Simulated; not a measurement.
We consider rock-salt ScN, described by RPBE (plane waves, PAW).

Run with plane-wave cutoff 520 eV, 14×14×14 k mesh, Fermi–Dirac smearing 0.01 eV, scalar-relativistic PAW data made under PBE.

The cell is scaled about its equilibrium volume:

| V (Å³/atom) | P (GPa) | smallest gap on the k mesh (eV) |
|---|---|---|
| 11.030 | 13.11 | 0.000 |
| 11.265 | 8.29 | 0.000 |
| 11.500 | 3.94 | 0.038 |
| 11.734 | 0.01 | 0.073 |
| 11.969 | -3.54 | 0.106 |
| 12.204 | -6.74 | 0.136 |
| 12.438 | -9.63 | 0.164 |

Measured, for comparison: band gap 0.9 ± 0.1 eV (temperature not stated, not corrected to a static lattice, indirect Γ-X, our sources range from 0.90 to 1.30; as tabulated in Qteish et al. (2006), arXiv:cond-mat/0611435).

The program is a first-principles code.
